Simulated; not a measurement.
According to the unnamed program at the HSE06 level (PAW), BAs in the zinc blende structure (F-43m) relaxes to a = 4.772 Å. As has 4 nearest neighbours from 2.07 Å (tetrahedral); B has 4 nearest neighbours from 2.07 Å (tetrahedral).

The Kohn–Sham gap is 1.82 eV (indirect). The valence maximum lies at Γ and the conduction minimum on the Γ–X line, 80 % of the way from Γ (6 equivalent valleys).

The bulk modulus is 146 GPa. Bader charges are As -0.19, B +0.19 e.

Measured, for comparison: gap (eV) 1.82 [indirect, absorption edge; room temperature; sources disagree; as given in Joon Sang Kang, Man Li, Huan Wu et al., Applied Physics Letters (2019), arXiv:1911.11281] against 1.82 (no spin–orbit coupling); a (Å) 4.777 [room temperature; as given in M J Lucero, T M Henderson, G E Scuseria, Journal of Physics Condensed Matter (2012), arXiv:1111.4515] against 4.772; B₀ (GPa) 142 [temperature not stated; as given in PMC11618452 (zinc blende boron arsenide), quoting Tian et al.] against 146. The calculation is for a static lattice.

The HSE06 relaxation kept the symmetry of its start. The hybrid was solved on a coarse mesh, the path and, where they were found, the r²SCAN edge points; its band edges are the extreme levels among these. Scalar-relativistic: spin–orbit coupling is off unless named, which matters more the heavier the elements.

Potentials: the later of the program's two PAW sets.
